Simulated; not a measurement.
**SiH5 (doublet): one geometry, many settings at distance H1–H2 along a hydrogen transfer = 0.693 Å**

Aim: run SiH5 (doublet) at one geometry under a spread of methods and options, and see what each costs and gives.

Computed with an electronic-structure code, Gaussian basis. Level: the settings change from run to run.

9 further runs of the same task are left out: 2 for a mislabelled method, 6 that didn't finish, 1 set aside as unsound or not needed.

### Step 1. The geometry

The geometry derives from fragments relaxed apart (PBE0/def2-TZVP) and kept rigid, so it is no stationary point. A hydrogen atom is moved between rigid fragments.

6 atoms, charge 0, spin multiplicity 2.

Atoms are counted from 1 here; the program's logs count them from 0.

Bond lengths: H1–H2 0.693 Å, Si3–H4 1.486 Å, Si3–H5 1.486 Å, Si3–H6 1.486 Å. Angles: H4–Si3–H5 111.3°, H4–Si3–H6 111.3°, H5–Si3–H6 111.3°.

### Step 2. MP2 on UHF/STO-3G

File in.yaml:

```yaml
crystal:
  periodic: [false, false, false]
  atoms:
    - {symbol: H, position_ang: [-2.426926, 0.000000, -0.000001]}
    - {symbol: H, position_ang: [-1.733926, 0.000000, -0.000001]}
    - {symbol: Si, position_ang: [0.091074, 0.000000, 0.000000]}
    - {symbol: H, position_ang: [0.541048, -1.416253, 0.000001]}
    - {symbol: H, position_ang: [0.541048, 0.708126, -1.226511]}
    - {symbol: H, position_ang: [0.541047, 0.708127, 1.226511]}
basis:
  gaussian: {orbitals: STO-3G}
magnetization: {spin_polarized: true, initial_magnetization: 1}
correlation: {method: mp2, electrons: outside_noble_gas}
output: {forces: true}
```

Command:

```
> dft run in.yaml --threads 1 --pin off --events-out ev --progress --plain --max-ram 2393MiB
```

What it wrote:

```text
Functional definition: HF
  name "HF"
  cite "Fock, Z. Phys. 61, 126 (1930) doi:10.1007/BF01340294"
  parent pbe
  exchange = exact_x
  correlation = 0
154 factors; integrals over basis functions are off by at most 2.7e-5 eV
mean field evaluation 1: about -7846.2467 eV, gradient 5.9e0 eV
mean field evaluation 2: about -7846.2646 eV, gradient 5.9e0 eV
mean field evaluation 4: about -7846.7011 eV, gradient 6.3e-1 eV
mean field evaluation 8: about -7846.7105 eV, gradient 9.8e-3 eV
mean field -7846.71053632 eV, -288.3612935182 hartree, gradient 8.8e-7 eV, S^2 0.757685; 0 other end points of the search recorded, 0 dependent functions left out
5 core orbitals not correlated: weight in the atoms' cores, before any rotation towards them, 1.000 or more for the frozen orbitals, at most 0.000 for the correlated occupied ones
reference -7846.71053632 eV, -288.3612935182 hartree; 5, 4 occupied and 4, 5 virtual orbitals, 154 factors
second order -1.28525873 eV of doubles, -0.00000000 eV of singles
the calculation of the forces begins
Total energy: -7847.99579505 eV, -288.4085259053 hartree
Atom 0 at    -2.426926     0.000000    -0.000001 Å, force    -3.794713     0.000000    -0.000002 eV/Å
Atom 1 at    -1.733926     0.000000    -0.000001 Å, force     1.531356    -0.000000     0.000001 eV/Å
Atom 2 at     0.091074     0.000000     0.000000 Å, force     2.529152    -0.000005     0.000001 eV/Å
Atom 3 at     0.541048    -1.416253     0.000001 Å, force    -0.088600     1.199216    -0.000001 eV/Å
Atom 4 at     0.541048     0.708126    -1.226511 Å, force    -0.088598    -0.599605     1.038548 eV/Å
Atom 5 at     0.541047     0.708127     1.226511 Å, force    -0.088597    -0.599606    -1.038548 eV/Å
Dipole moment:    -0.030226     0.000000    -0.000000 e Å
```

Run time: 0.09 s. Hardware: 1 thread of Intel Xeon Platinum 8488C, shared host.

From the report: ⟨S²⟩ of the determinant 0.758 (pure doublet: 0.75).

### Step 3. MP2 on ROHF/6-31G

Changes to in.yaml since step 2:

```diff
@@ -10,5 +10,5 @@
 basis:
-  gaussian: {orbitals: STO-3G}
-magnetization: {spin_polarized: true, initial_magnetization: 1}
+  gaussian: {orbitals: 6-31G}
+magnetization: {spin_polarized: false, initial_magnetization: 1}
 correlation: {method: mp2, electrons: outside_noble_gas}
-output: {forces: true}
+scf: {lower_state_search: off}
```

Same command.

What it wrote:

```text
Functional definition: HF
  name "HF"
  cite "Fock, Z. Phys. 61, 126 (1930) doi:10.1007/BF01340294"
  parent pbe
  exchange = exact_x
  correlation = 0
these checks for a lower state are left out or cut short: stability, starts, cluster_reference, orbital_swaps, neighbouring_geometries, increment
300 factors; integrals over basis functions are off by at most 9.8e-4 eV
mean field evaluation 1: about -7935.7352 eV, gradient 8.1e0 eV
mean field evaluation 2: about -7935.7368 eV, gradient 8.1e0 eV
mean field evaluation 4: about -7936.1980 eV, gradient 3.2e-1 eV
mean field evaluation 8: about -7936.1999 eV, gradient 7.4e-7 eV
mean field -7936.19987148 eV, -291.6499659273 hartree, gradient 6.1e-6 eV, S^2 0.750000; 0 other end points of the search recorded, 0 dependent functions left out
5 core orbitals not correlated: weight in the atoms' cores, before any rotation towards them, 1.000 or more for the frozen orbitals, at most 0.000 for the correlated occupied ones
reference -7936.19987148 eV, -291.6499659273 hartree; 5, 4 occupied and 13, 14 virtual orbitals, 300 factors
second order -1.86170418 eV of doubles, -0.04503518 eV of singles
Total energy: -7938.10661084 eV, -291.7200373065 hartree
Checks for a lower state left out: stability, starts, cluster_reference, orbital_swaps, neighbouring_geometries, increment
```

Run time: 0.12 s. Hardware: 1 thread of Intel Xeon Platinum 8488C, shared host.

### Step 4. MP2 on UHF/6-31G

Changes to in.yaml since step 3:

```diff
@@ -11,4 +11,4 @@
   gaussian: {orbitals: 6-31G}
-magnetization: {spin_polarized: false, initial_magnetization: 1}
+magnetization: {spin_polarized: true, initial_magnetization: 1}
 correlation: {method: mp2, electrons: outside_noble_gas}
-scf: {lower_state_search: off}
+output: {forces: true}
```

The command is unchanged.

What it wrote:

```text
Functional definition: HF
  name "HF"
  cite "Fock, Z. Phys. 61, 126 (1930) doi:10.1007/BF01340294"
  parent pbe
  exchange = exact_x
  correlation = 0
300 factors; integrals over basis functions are off by at most 9.8e-4 eV
mean field evaluation 1: about -7935.7435 eV, gradient 6.7e0 eV
mean field evaluation 2: about -7935.7453 eV, gradient 6.7e0 eV
mean field evaluation 4: about -7936.2834 eV, gradient 6.0e-1 eV
mean field evaluation 8: about -7936.2922 eV, gradient 4.8e-3 eV
mean field -7936.29220045 eV, -291.6533589546 hartree, gradient 6.3e-6 eV, S^2 0.763702; 0 other end points of the search recorded, 0 dependent functions left out
5 core orbitals not correlated: weight in the atoms' cores, before any rotation towards them, 1.000 or more for the frozen orbitals, at most 0.000 for the correlated occupied ones
reference -7936.29220045 eV, -291.6533589546 hartree; 5, 4 occupied and 13, 14 virtual orbitals, 300 factors
second order -1.82840189 eV of doubles, -0.00000000 eV of singles
the calculation of the forces begins
Total energy: -7938.12060234 eV, -291.7205514846 hartree
Atom 0 at    -2.426926     0.000000    -0.000001 Å, force    -3.849965     0.000000    -0.000002 eV/Å
Atom 1 at    -1.733926     0.000000    -0.000001 Å, force     1.602372    -0.000000     0.000001 eV/Å
Atom 2 at     0.091074     0.000000     0.000000 Å, force     1.770526    -0.000004     0.000001 eV/Å
Atom 3 at     0.541048    -1.416253     0.000001 Å, force     0.159022    -0.356533     0.000000 eV/Å
Atom 4 at     0.541048     0.708126    -1.226511 Å, force     0.159023     0.178268    -0.308770 eV/Å
Atom 5 at     0.541047     0.708127     1.226511 Å, force     0.159022     0.178268     0.308769 eV/Å
Dipole moment:    -0.114459     0.000000    -0.000000 e Å
```

Run time: 0.21 s. Hardware: 1 thread of Intel Xeon Platinum 8488C, shared host.

From the report: ⟨S²⟩ of the determinant 0.764 (pure doublet: 0.75).

### Step 5. CCSDT/6-31G

Changes to in.yaml since step 4:

```diff
@@ -10,5 +10,6 @@
 basis:
-  gaussian: {orbitals: 6-31G}
-magnetization: {spin_polarized: true, initial_magnetization: 1}
-correlation: {method: mp2, electrons: outside_noble_gas}
+  gaussian: {orbitals: 6-31G, point_charges: [{charge: -1.00, position_ang: [4.821, -0.084, 0.690]}]}
+magnetization: {spin_polarized: false, initial_magnetization: 1}
+hamiltonian: {xc: {name: PBE}}
+correlation: {method: ccsdt, electrons: outside_noble_gas}
 output: {forces: true}
```

Same command.

What it wrote:

```text
Functional definition: PBE
  name "PBE"
  cite "Perdew, Burke & Ernzerhof, Phys. Rev. Lett. 77, 3865 (1996) doi:10.1103/PhysRevLett.77.3865"
  parent pbe
  parameter kappa = 0.804
  parameter beta = 0.06672455060314922
  exchange = pbe_x(kappa = kappa, mu = beta*pi^2/3)
  correlation = pbe_c(beta = beta)
505 factors; integrals over basis functions are off by at most 1.4e-7 eV
mean field evaluation 1: about -7949.6512 eV, gradient 1.0e1 eV
mean field evaluation 2: about -7949.6411 eV, gradient 1.0e1 eV
mean field evaluation 4: about -7950.1244 eV, gradient 7.1e-1 eV
mean field evaluation 8: about -7950.1268 eV, gradient 3.1e-3 eV
mean field -7950.12680171 eV, -292.1617711734 hartree, gradient 3.7e-6 eV, S^2 0.750000; 0 other end points of the search recorded, 0 dependent functions left out
mean field evaluation 16: about -7935.7588 eV, gradient 6.6e0 eV
5 core orbitals not correlated: weight in the atoms' cores, before any rotation towards them, 1.000 or more for the frozen orbitals, at most 0.000 for the correlated occupied ones
reference -7935.95306247 eV, -291.6408958636 hartree; 5, 4 occupied and 13, 14 virtual orbitals, 505 factors
second order -1.93729042 eV of doubles, -0.19685676 eV of singles
cycle   1  -2.60498772 eV  change   -4.8e-1 eV  update   5.4e-2
cycle   2  -2.84031511 eV  change   -2.4e-1 eV  update   2.2e-2
cycle   3  -2.85224643 eV  change   -1.2e-2 eV  update   5.9e-3
cycle   4  -2.85548164 eV  change   -3.2e-3 eV  update   2.3e-3
cycle   5  -2.85538157 eV  change    1.0e-4 eV  update   1.0e-3
cycle   6  -2.85532115 eV  change    6.0e-5 eV  update   3.9e-4
cycle   7  -2.85546788 eV  change   -1.5e-4 eV  update   1.3e-4
cycle   8  -2.85547855 eV  change   -1.1e-5 eV  update   4.1e-5
cycle   9  -2.85546440 eV  change    1.4e-5 eV  update   1.2e-5
cycle  10  -2.85546838 eV  change   -4.0e-6 eV  update   3.9e-6
cycle  11  -2.85546804 eV  change    3.4e-7 eV  update   1.2e-6
cycle  12  -2.85546824 eV  change   -1.9e-7 eV  update   3.9e-7
the calculation of the forces begins
Total energy: -7938.80853071 eV, -291.7458323859 hartree
Atom 0 at    -2.426926     0.000000    -0.000001 Å, force    -4.364625    -0.000411     0.004455 eV/Å
Atom 1 at    -1.733926     0.000000    -0.000001 Å, force     2.046739     0.001168    -0.009573 eV/Å
Atom 2 at     0.091074     0.000000     0.000000 Å, force     1.889341    -0.009133     0.080398 eV/Å
Atom 3 at     0.541048    -1.416253     0.000001 Å, force     0.151018    -0.549752    -0.018989 eV/Å
Atom 4 at     0.541048     0.708126    -1.226511 Å, force     0.164079     0.282773    -0.505045 eV/Å
Atom 5 at     0.541047     0.708127     1.226511 Å, force     0.141605     0.274823     0.453278 eV/Å
Dipole moment:     0.073254    -0.002144     0.022090 e Å
```

Run time: 3.3 s. Hardware: 1 thread of Intel Xeon Platinum 8488C, shared host.

From the report: correlation -2.8555 eV; T1 0.022; largest double amplitude 0.04. The orbitals are Kohn-Sham ones, so correlation energy and T1 don't compare with those on Hartree-Fock orbitals.

### Step 6. CASSCF(3,7)/def2-SVP

Changes to in.yaml since step 5:

```diff
@@ -10,6 +10,5 @@
 basis:
-  gaussian: {orbitals: 6-31G, point_charges: [{charge: -1.00, position_ang: [4.821, -0.084, 0.690]}]}
+  gaussian: {orbitals: def2-SVP, fitting: {mean_field: def2-universal-jkfit}}
 magnetization: {spin_polarized: false, initial_magnetization: 1}
-hamiltonian: {xc: {name: PBE}}
-correlation: {method: ccsdt, electrons: outside_noble_gas}
-output: {forces: true}
+correlation: {active_space: {window: {electrons: 3, orbitals: 7}, states: [{multiplicity: 2, weights: [1, 1, 0.5]}, {multiplicity: 4, weights: [1]}], root: 1}}
+scf: {lower_state_search: off}
```

Launched as before.

What it wrote:

```text
Functional definition: HF
  name "HF"
  cite "Fock, Z. Phys. 61, 126 (1930) doi:10.1007/BF01340294"
  parent pbe
  exchange = exact_x
  correlation = 0
these checks for a lower state are left out or cut short: stability, starts, cluster_reference, orbital_swaps, neighbouring_geometries, increment
218 factors; integrals over basis functions are off by at most 3.6e-1 eV
mean field evaluation 1: about -7934.6406 eV, gradient 9.8e0 eV
mean field evaluation 2: about -7935.2470 eV, gradient 2.5e0 eV
mean field evaluation 4: about -7935.3079 eV, gradient 1.6e-1 eV
mean field -7935.30830405 eV, -291.6172014285 hartree, gradient 1.8e-6 eV, S^2 0.750000; 0 other end points of the search recorded, 0 dependent functions left out
reference -7935.30830405 eV, -291.6172014285 hartree; 10, 9 occupied and 33, 34 virtual orbitals, 218 factors
state -7935.90134908 eV, -291.6389954317 hartree
state -7930.81009826 eV, -291.4518954150 hartree
state -7930.67772094 eV, -291.4470306382 hartree
state -7926.69754012 eV, -291.3007616907 hartree
Total energy: -7930.81009826 eV, -291.4518954150 hartree
Checks for a lower state left out: stability, starts, cluster_reference, orbital_swaps, neighbouring_geometries, increment
```

Wall time 1.2 s (1 thread of Intel Xeon Platinum 8488C, shared host).

From the report: 147 determinants; active occupations (of the averaged states) 1.68, 0.58, 0.45, 0.27, 0.01, 0.01, 0.01.

### Step 7. NEVPT2(3,9)/6-31G

Changes to in.yaml since step 6:

```diff
@@ -10,5 +10,5 @@
 basis:
-  gaussian: {orbitals: def2-SVP, fitting: {mean_field: def2-universal-jkfit}}
+  gaussian: {orbitals: 6-31G}
 magnetization: {spin_polarized: false, initial_magnetization: 1}
-correlation: {active_space: {window: {electrons: 3, orbitals: 7}, states: [{multiplicity: 2, weights: [1, 1, 0.5]}, {multiplicity: 4, weights: [1]}], root: 1}}
-scf: {lower_state_search: off}
+correlation: {method: sc_nevpt2, electrons: valence, active_space: {window: {electrons: 3, orbitals: 9}, states: [{multiplicity: 2, weights: [0.5, 1]}], root: 1}}
+accuracy: high
```

Launched as before.

What it wrote:

```text
Functional definition: HF
  name "HF"
  cite "Fock, Z. Phys. 61, 126 (1930) doi:10.1007/BF01340294"
  parent pbe
  exchange = exact_x
  correlation = 0
537 factors; integrals over basis functions are off by at most 5.2e-9 eV
mean field evaluation 1: about -7935.7350 eV, gradient 8.1e0 eV
mean field evaluation 2: about -7935.7369 eV, gradient 8.1e0 eV
mean field evaluation 4: about -7936.1983 eV, gradient 3.2e-1 eV
mean field evaluation 8: about -7936.2000 eV, gradient 3.5e-7 eV
mean field -7936.19996585 eV, -291.6499693956 hartree, gradient 2.1e-8 eV, S^2 0.750000; 0 other end points of the search recorded, 0 dependent functions left out
reference -7936.19996585 eV, -291.6499693956 hartree; 10, 9 occupied and 13, 14 virtual orbitals, 537 factors
state -7936.68802771 eV, -291.6679053382 hartree
state -7931.29795191 eV, -291.4698237057 hartree
state -7936.68802771 eV, -291.6679053382 hartree; corrected -7938.24671462 eV, -291.7251860253 hartree
state -7931.29795191 eV, -291.4698237057 hartree; corrected -7932.77118704 eV, -291.5239640982 hartree
Total energy: -7932.77118704 eV, -291.5239640982 hartree
```

Wall time 2.5 s (1 thread of Intel Xeon Platinum 8488C, shared host).

From the report: 182 determinants; active occupations (of the averaged states) 1.96, 0.67, 0.34, 0.02, 0.00, 0.00, 0.00, 0.00, 0.00.

### Step 8. MRCISD+Q(3,2)/6-31G

Changes to in.yaml since step 7:

```diff
@@ -12,3 +12,2 @@
 magnetization: {spin_polarized: false, initial_magnetization: 1}
-correlation: {method: sc_nevpt2, electrons: valence, active_space: {window: {electrons: 3, orbitals: 9}, states: [{multiplicity: 2, weights: [0.5, 1]}], root: 1}}
-accuracy: high
+correlation: {method: fic_mrcisd_q, electrons: valence, active_space: {window: {electrons: 3, orbitals: 2}}}
```

Same command.

What it wrote:

```text
Functional definition: HF
  name "HF"
  cite "Fock, Z. Phys. 61, 126 (1930) doi:10.1007/BF01340294"
  parent pbe
  exchange = exact_x
  correlation = 0
300 factors; integrals over basis functions are off by at most 9.8e-4 eV
mean field evaluation 1: about -7935.7352 eV, gradient 8.1e0 eV
mean field evaluation 2: about -7935.7368 eV, gradient 8.1e0 eV
mean field evaluation 4: about -7936.1980 eV, gradient 3.2e-1 eV
mean field evaluation 8: about -7936.1999 eV, gradient 7.4e-7 eV
mean field -7936.19987148 eV, -291.6499659273 hartree, gradient 6.1e-6 eV, S^2 0.750000; 0 other end points of the search recorded, 0 dependent functions left out
reference -7936.19987148 eV, -291.6499659273 hartree; 10, 9 occupied and 13, 14 virtual orbitals, 300 factors
state -7936.19987148 eV, -291.6499659273 hartree
contracted CI cycle   1: correlation 0.00000000 eV, 0.0000000000 hartree, residual 1.11e1 eV
contracted CI cycle   2: correlation -2.44016673 eV, -0.0896744733 hartree, residual 1.68e0 eV
contracted CI cycle   3: correlation -2.51857984 eV, -0.0925561020 hartree, residual 4.18e-1 eV
contracted CI cycle   4: correlation -2.52280836 eV, -0.0927114974 hartree, residual 1.02e-1 eV
contracted CI cycle   5: correlation -2.52306181 eV, -0.0927208112 hartree, residual 2.77e-2 eV
contracted CI cycle   6: correlation -2.52307863 eV, -0.0927214294 hartree, residual 6.17e-3 eV
contracted CI cycle   7: correlation -2.52307955 eV, -0.0927214634 hartree, residual 1.57e-3 eV
contracted CI cycle   8: correlation -2.52307961 eV, -0.0927214655 hartree, residual 4.24e-4 eV
state -7936.19987148 eV, -291.6499659273 hartree; corrected -7938.88477358 eV, -291.7486342598 hartree
WARN: 1 active orbitals are nearly empty or full. The corrections depend on them more than the energy does, and are more stable in an active space without them
Total energy: -7938.88477358 eV, -291.7486342598 hartree
```

It took 0.33 s on 1 thread of Intel Xeon Platinum 8488C, shared host.

From the report: 2 determinants; active occupations 2.00, 1.00. The report marks this result as in doubt.

### Step 9. CISD/cc-pVTZ

Changes to in.yaml since step 8:

```diff
@@ -10,4 +10,7 @@
 basis:
-  gaussian: {orbitals: 6-31G}
+  gaussian: {orbitals: cc-pVTZ}
 magnetization: {spin_polarized: false, initial_magnetization: 1}
-correlation: {method: fic_mrcisd_q, electrons: valence, active_space: {window: {electrons: 3, orbitals: 2}}}
+hamiltonian: {pseudopotentials: {relativity: none}}
+correlation: {active_space: {ras: {orbitals: [4, 1, 94], electrons: 9, max_holes: 2, max_particles: 2}, fixed_orbitals: true}}
+accuracy: high
+scf: {lower_state_search: full}
```

Same command.

What it wrote:

```text
Functional definition: HF
  name "HF"
  cite "Fock, Z. Phys. 61, 126 (1930) doi:10.1007/BF01340294"
  parent pbe
  exchange = exact_x
  correlation = 0
1706 factors; integrals over basis functions are off by at most 3.1e-9 eV
mean field evaluation 1: about -7937.5513 eV, gradient 1.0e1 eV
mean field evaluation 2: about -7937.5544 eV, gradient 1.0e1 eV
mean field evaluation 4: about -7938.3236 eV, gradient 5.3e-1 eV
mean field evaluation 8: about -7938.3274 eV, gradient 1.1e-3 eV
mean field evaluation 16: about -7902.4847 eV, gradient 4.1e1 eV
mean field evaluation 32: about -7938.2854 eV, gradient 1.3e0 eV
mean field -7938.32737828 eV, -291.7281503601 hartree, gradient 4.9e-8 eV, S^2 0.750000; 3 other end points of the search recorded, 0 dependent functions left out
reference -7938.32737828 eV, -291.7281503601 hartree; 10, 9 occupied and 94, 95 virtual orbitals, 1706 factors
state -7943.31461588 eV, -291.9114279615 hartree
Total energy: -7943.31461588 eV, -291.9114279615 hartree
```

Run time: 22 s. Hardware: 1 thread of Intel Xeon Platinum 8488C, shared host; peak memory 0.67 GiB.

From the report: 189,036 determinants.

### Step 10. The runs in one table

Where basis and cores are those of an earlier FCI/6-31G run (-7938.8770 eV), and the state is the same kind, the miss against it is given. † marks a result that the program doubts.

| level | correlated | functions | energy (eV) | from FCI (meV) | time |
| --- | --- | --- | --- | --- | --- |
| MP2 on UHF/STO-3G | outside noble gas | 14 | -7847.9958 |  | 0.09 s |
| MP2 on ROHF/6-31G | outside noble gas | 23 | -7938.1066 | 770.4 | 0.12 s |
| MP2 on UHF/6-31G | outside noble gas | 23 | -7938.1206 | 756.4 | 0.21 s |
| CCSDT/6-31G (beside a point charge, on PBE orbitals) | outside noble gas | 23 | -7938.8085 |  | 3.3 s |
| CASSCF(3,7)/def2-SVP (excited root 1 of an average) |  | 43 | -7930.8101 |  | 1.2 s |
| NEVPT2(3,9)/6-31G (excited root 1 of an average) | valence | 23 | -7932.7712 |  | 2.5 s |
| MRCISD+Q(3,2)/6-31G † | valence | 23 | -7938.8848 |  | 0.33 s |
| CISD/cc-pVTZ | valence | 104 | -7943.3146 |  | 22 s |

### Step 11. Outcome

| quantity | value |
| --- | --- |
| runs | 8 |
| quickest | MP2 on UHF/STO-3G, 0.09 s |
| slowest | CISD/cc-pVTZ, 22 s |

What this shows: Total energies in different bases, with other cores or another treatment of relativity can't be set against each other. CISD/cc-pVTZ took 245 times as long as MP2 on UHF/STO-3G; the jobs differ in more than the method. Among the correlated runs with a miss given, it spans +756 to +770 meV.
